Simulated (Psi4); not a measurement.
# BHLYP/def2-TZVP run of S2O (Disulfur monoxide)

Aim: the vertical ionisation energy of S2O (Disulfur monoxide) at BHLYP/def2-TZVP, from 2 runs. Input form: a Python script.

Program for the calculation: Psi4 1.11.

**Experimental background.**

From NIST CCCBDB, for the gas: dipole moment 1.47 D.

The runs below are set against these values where they give the same quantity.

## (1) The structure to begin with

The species is S2O (3 atoms), meant as a singlet with charge 0. As SMILES, `O=S=S`. The coordinates come from a PBE0-D4/def2-TZVP relaxation.

Bond lengths: O1–S2 1.453 Å, S2–S3 1.880 Å. Angles: O1–S2–S3 117.8°.

## (2) Energy and forces at BHLYP/def2-TZVP

The input, run.py:

```python
import psi4

psi4.set_memory('1600 MB')
psi4.set_num_threads(1)
psi4.core.set_output_file('psi4.out', False)

mol = psi4.geometry("""
O      0.451630     1.204020     0.493170
S      0.529120    -0.205510     0.148940
S     -0.980740    -0.998510    -0.642110
symmetry c1
no_reorient
no_com
""")

psi4.set_options(dict(puream=True, e_convergence=1e-09, d_convergence=1e-08, scf_type='pk', dft_radial_points=99, dft_spherical_points=590))

result, w = psi4.gradient('bhhlyp/def2-TZVP', molecule=mol, return_wfn=True)
psi4.oeprop(w, 'MULLIKEN_CHARGES', 'MAYER_INDICES', 'QUADRUPOLE')
print('gradient / Eh bohr^-1')
print(result.np.round(6))
print(f'energy = {w.energy():.10f} Eh')
```

Run with:

```sh
python run.py
```

psi4.out:

```text
[...]
  Running in c1 symmetry.
[...]
  Nuclear repulsion =  142.341724241183584
[...]
  Multiplicity = 1
[...]
  Nalpha       = 20
  Nbeta        = 20
[...]
    Number of basis functions: 105
[...]
   @RKS iter   1:  -871.45452180946813    1.10242e-02   6.16462e-03 ADIIS/DIIS
[...]
   @RKS iter  13:  -871.58999559008976   -6.13909e-12   8.48023e-09 DIIS
[...]
    Orbital Energies [Eh]
    ---------------------
    Doubly Occupied:
       1A    -90.214283     2A    -90.082990     3A    -19.726718
       4A     -8.480070     5A     -8.365770     6A     -6.337110
       7A     -6.335971     8A     -6.332480     9A     -6.221756
      10A     -6.220942    11A     -6.216437    12A     -1.230173
      13A     -0.931436    14A     -0.694539    15A     -0.539072
      16A     -0.533312    17A     -0.524250    18A     -0.376094
      19A     -0.364937    20A     -0.339940
[...]
  @RKS Final Energy:  -871.58999559008976
   => Energetics <=
    Nuclear Repulsion Energy =            142.3417242411835844
    One-Electron Energy =               -1485.6864766001453972
    Two-Electron Energy =                 502.5628915500477660
    DFT Exchange-Correlation Energy =     -30.8081347811756920
    Empirical Dispersion Energy =           0.0000000000000000
    VV10 Nonlocal Energy =                  0.0000000000000000
    Total Energy =                       -871.5899955900897567
[...]
  -Total Gradient:
     Atom            X                  Y                   Z
    ------   -----------------  -----------------  -----------------
       1       -0.000355249421     0.020847797397     0.005395502321
       2        0.007238660651    -0.016504812760    -0.001596021090
       3       -0.006886615446    -0.004356004897    -0.003804168447
[...]
 Multipole Moments:
 ------------------------------------------------------------------------------------
     Multipole            Electronic (a.u.)      Nuclear  (a.u.)        Total (a.u.)
 ------------------------------------------------------------------------------------
 L = 1.  Multiply by 2.5417464519 to convert [e a0] to [Debye]
 Dipole X            :          7.0020457           -6.8273537            0.1746920
 Dipole Y            :         17.5627522          -18.2021444           -0.6393922
 Dipole Z            :          7.3531609           -7.4556499           -0.1024890
 Magnitude           :                                                    0.6707038
 L = 2.  Multiply by 1.3450342976 to convert [e a0^2] to [Debye ang]
 Quadrupole XX       :        -98.7474815           76.7809650          -21.9665166
 Quadrupole XY       :        -65.3625230           65.2747811           -0.0877419
[...]
  Mulliken Charges: (a.u.)
   Center  Symbol    Alpha    Beta     Spin     Total
       1     O     4.19928  4.19928  0.00000 -0.39856
       2     S     7.73624  7.73624  0.00000  0.52751
       3     S     8.06448  8.06448  0.00000 -0.12895
   Total alpha = 20.00000, Total beta = 20.00000, Total charge = -0.00000
  Mayer Bond Indices:
[...]
```

The script printed:

```text
gradient / Eh bohr^-1
[[-0.000355  0.020848  0.005396]
 [ 0.007239 -0.016505 -0.001596]
 [-0.006887 -0.004356 -0.003804]]
energy = -871.5899955901 Eh
```

It took 13 s on 1 thread of Intel Xeon 6975P-C (Granite Rapids), shared host; peak memory 0.64 GiB.

## (3) The doublet cation: a single-point energy at UBHLYP/def2-TZVP

The input, os2.xyz:

```xyz
3
OS2
O      0.451630     1.204020     0.493170
S      0.529120    -0.205510     0.148940
S     -0.980740    -0.998510    -0.642110
```

The input, calc.py:

```python
import psi4

psi4.set_memory(1600000000)
psi4.set_num_threads(1)
psi4.set_output_file('os2.out', False)

with open('os2.xyz') as f:
    atoms = ''.join(f.readlines()[2:])
mol = psi4.geometry('1 2\n' + atoms + 'symmetry c1')

options = {'reference': 'uks', 'puream': True, 'e_convergence': 1e-09, 'd_convergence': 1e-08, 'scf_type': 'pk', 'dft_radial_points': 99, 'dft_spherical_points': 590, 'maxiter': 100}
psi4.set_options(options)

energy_value, wavefunction = psi4.energy('bhhlyp/def2-TZVP', return_wfn=True)
psi4.oeprop(wavefunction, 'MAYER_INDICES', 'LOWDIN_CHARGES', 'WIBERG_LOWDIN_INDICES')
print(f'bhhlyp/def2-TZVP energy: {energy_value:.10f} Eh')
for k, v in sorted(psi4.core.scalar_variables().items()):
    print(f'{k:45s} {v:18.10f}')
```

Run with:

```sh
python calc.py
```

os2.out:

```text
[...]
  Running in c1 symmetry.
[...]
  Nuclear repulsion =  142.341724241183556
[...]
  Multiplicity = 2
[...]
  Nalpha       = 20
  Nbeta        = 19
[...]
    Number of basis functions: 105
[...]
   @UKS iter   1:  -871.04344954164674    4.22097e-01   5.97530e-03 ADIIS/DIIS
[...]
   @UKS iter  21:  -871.20601494861512   -4.66116e-12   8.65504e-09 DIIS
[...]
   @S^2 Observed:                8.025862273E-01
[...]
    Orbital Energies [Eh]
    ---------------------
    Alpha Occupied:
       1A    -90.489692     2A    -90.422436     3A    -20.005669
       4A     -8.756763     5A     -8.700814     6A     -6.613187
       7A     -6.612447     8A     -6.608948     9A     -6.565931
      10A     -6.552857    11A     -6.552719    12A     -1.494698
      13A     -1.240151    14A     -0.981670    15A     -0.816627
      16A     -0.801369    17A     -0.777118    18A     -0.677027
      19A     -0.646942    20A     -0.640756
    Alpha Virtual:
      21A     -0.366212    22A     -0.220573    23A     -0.190759
      24A     -0.032817    25A     -0.006300    26A      0.003246
[...]
  @UKS Final Energy:  -871.20601494861512
   => Energetics <=
    Nuclear Repulsion Energy =            142.3417242411835559
    One-Electron Energy =               -1474.0943107593602690
    Two-Electron Energy =                 491.1794517514654217
    DFT Exchange-Correlation Energy =     -30.6328801819038361
    Empirical Dispersion Energy =           0.0000000000000000
    VV10 Nonlocal Energy =                  0.0000000000000000
    Total Energy =                       -871.2060149486151204
[...]
 Multipole Moments:
 ------------------------------------------------------------------------------------
     Multipole            Electronic (a.u.)      Nuclear  (a.u.)        Total (a.u.)
 ------------------------------------------------------------------------------------
 L = 1.  Multiply by 2.5417464519 to convert [e a0] to [Debye]
 Dipole X            :         -0.4121437           -0.0060304           -0.4181741
 Dipole Y            :         -1.0473211           -0.0124971           -1.0598181
 Dipole Z            :         -0.0000000            0.0000000           -0.0000000
 Magnitude           :                                                    1.1393349
[...]
```

On the terminal:

```text
bhhlyp/def2-TZVP energy: -871.2060149486 Eh
CURRENT ENERGY                                   -871.2060149486
CURRENT REFERENCE ENERGY                         -871.2060149486
DD SOLVATION ENERGY                                 0.0000000000
DFT FUNCTIONAL TOTAL ENERGY                      -871.2060149486
DFT TOTAL ENERGY                                 -871.2060149486
DFT VV10 ENERGY                                     0.0000000000
DFT XC ENERGY                                     -30.6328801819
GRID ELECTRONS ALPHA                               19.9999998956
GRID ELECTRONS BETA                                18.9999998982
GRID ELECTRONS TOTAL                               38.9999997938
NUCLEAR REPULSION ENERGY                          142.3417242412
ONE-ELECTRON ENERGY                             -1474.0943107594
PCM POLARIZATION ENERGY                             0.0000000000
PE ENERGY                                           0.0000000000
SCF ITERATION ENERGY                             -871.2060149486
SCF ITERATIONS                                     21.0000000000
SCF TOTAL ENERGY                                 -871.2060149486
TWO-ELECTRON ENERGY                               491.1794517515
XC GRID RADIAL POINTS                              99.0000000000
XC GRID SPHERICAL POINTS                          590.0000000000
XC GRID TOTAL POINTS                           163236.0000000000
```

Run time: 17 s. Hardware: 1 thread of Intel Xeon 6975P-C (Granite Rapids), shared host; peak memory 0.65 GiB.

## (4) Summary of results

Level: BHLYP/def2-TZVP.

| quantity | value |
| --- | --- |
| singlet S2O: total energy | -871.59000 Eh |
| singlet S2O: dipole moment | 1.70 D |
| singlet S2O: HOMO energy | -9.25 eV |
| singlet S2O: LUMO energy | -3.02 eV |
| singlet S2O: HOMO–LUMO gap | 6.23 eV |
| singlet S2O: largest force on an atom | 1.108 eV/Å |
| doublet cation: total energy | -871.20601 Eh |
| doublet cation: HOMO energy (highest over α and β) | -17.37 eV |
| doublet cation: LUMO energy (lowest over α and β) | -11.69 eV |
| doublet cation: ⟨S²⟩ | 0.803 |
| vertical ionisation energy (to the doublet cation) | 10.449 eV |

What this shows: Removing an electron at fixed nuclei costs 10.45 eV (1008 kJ/mol). The largest force (singlet S2O) is 1.11 eV/Å: the shape isn't a stationary point for this species at this level. The negative HOMO energy of the first species, 9.25 eV, lies 1.20 eV below that difference. At BHLYP/def2-TZVP: Experiment gives 1.47 D for the dipole moment (NIST CCCBDB), so the computed value is 0.23 D (16 %) too high.
